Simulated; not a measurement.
**Phonon frequencies of rock-salt NbC at X and L**

Method: PBE (PAW). References are measured values at room or unstated temperature, uncorrected unless marked, so that the deviations hold thermal and zero-point effects besides the level's error. The table is a random draw of 6 from 7 values with such references.

Values in cm⁻¹.

```json
[
 {"solid": "rock-salt NbC (X TO)", "reference": "574", "PBE": "538", "deviation (%)": "-6.3"},
 {"solid": "rock-salt NbC (L LA)", "reference": "200", "PBE": "160", "deviation (%)": "-20"},
 {"solid": "rock-salt NbC (L TA)", "reference": "133", "PBE": "?", "deviation (%)": "?"},
 {"solid": "rock-salt NbC (X TA)", "reference": "212", "PBE": "201", "deviation (%)": "-5.2"},
 {"solid": "rock-salt NbC (X LO)", "reference": "594", "PBE": "576", "deviation (%)": "-3.0"},
 {"solid": "rock-salt NbC (L LO)", "reference": "640", "PBE": "643", "deviation (%)": "+0.5"}
]
```

Task: Estimate the withheld PBE value.

Result: The deviations of the other rows run from -20 % to +0.5 %, with a median of -5.2 %; carried to the reference 133 it gives 126 cm⁻¹. The run gives 105 cm⁻¹ (-21 %), -16.7 % from the estimate, outside the range of the other rows; the row was drawn at random, and such an estimate is rough. Over these 6 values the mean deviation is -9.2 %, the mean absolute deviation 9.3 % (median 5.7 %), and the worst case rock-salt NbC (L TA) at -21 %; the value is below the reference in 5 of 6 cases. Over all 7, from unrounded values, the mean deviation is -8.4 % and the mean absolute deviation 8.5 % (median 4.9 %).

Differences are worked out from the printed values.

Each level is taken at its own relaxed cell. The program's density-functional and Hartree–Fock values are scalar-relativistic unless marked +SOC, with PAW data made under PBE.

The program's runs of these crystals have no spin polarisation.

All rows are modes of one compound, so the deviations say nothing of other rock-salt solids.

References as tabulated in Savrasov (1996), arXiv:cond-mat/9604125.

The program is a first-principles code.
